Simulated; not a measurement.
In LDA in a plane-wave PAW code, Rh in the fcc (Cu type) structure (Fm-3m) relaxes to a = 3.754 Å. Rh has 12 nearest neighbours from 2.65 Å (cuboctahedral).

Electronic character: metallic (no gap).

An equation-of-state fit gives a bulk modulus of 317 GPa. The relaxed-ion elastic constants in GPa are C11 = 499, C12 = 226, C44 = 221. The elastic constants imply a Debye temperature near 525 K.

Measured, for comparison: a (Å) 3.794 [static lattice; 0 K; as given in Daniel Mejia-Rodriguez, S. B. Trickey, Physical review. B. (2018), arXiv:1807.09216] against 3.754; B₀ (GPa) 271 [static lattice; 0 K; as given in H. Levämäki, M. P. J. Punkkinen, K. Kokko et al., Physical Review B (2014), arXiv:1402.3671] against 317; C11 (GPa) 413 [temperature not stated; as given in Michael J. Mehl, Dimitrios A. Papaconstantopoulos, Physical review. B, Condensed matter (1996), arXiv:mtrl-th/9602003] against 499. The calculation is for a static lattice.

Symmetry was held in the LDA relaxation. The run is not spin-polarised. As this level gives no gap, shear constants depend on the k-mesh and smearing (Fermi–Dirac, 0.1 eV here). On the denser mesh and wider smearing of the elastic run this cell carries a stress of 0.3 GPa. Spin–orbit coupling is left out wherever it is not named.

Potentials: the later of the program's two PAW sets.
